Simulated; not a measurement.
ZrSe2 (CdI2 type): measured values beside static-lattice DFT from the program (plane waves, PAW), each functional on its own relaxed cell.

Basis and source of the measured values:
- a, c: temperature not stated; as given in Torbjörn Björkman, The Journal of Chemical Physics (2014), arXiv:1406.2436
- gap: fundamental, indirect; temperature not stated; sources disagree; as given in Miłosz Rybak, Tomasz Woźniak, Magdalena Birowska et al., Nanomaterials (2022), arXiv:2210.12074

```
quantity                           measured    LDA    PBE
---------------------------------  --------  -----  -----
a (Å)                                 3.770  3.694  3.801
c (Å)                                 6.122  5.947  6.890
gap (eV)                               1.18   0.00   0.42
gap with spin–orbit coupling (eV)      1.18   0.00      –
```

Where the basis is not the static lattice, differences also hold thermal and zero-point effects, which the calculations leave out.

Weakly bound layers, chains or molecules computed without a dispersion correction, so cells and soft constants are ill determined: ZrSe2, CdI2 type with LDA; ZrSe2, CdI2 type with PBE. All cells were relaxed under the symmetry of their starts (and spin orders); stability against distortions was not tested throughout. Rows with no word on spin ran without spin polarisation. Scalar-relativistic: spin–orbit coupling is off unless named, which matters more the heavier the elements.

Potentials: the later of the program's two PAW sets.

The program is a plane-wave DFT code.
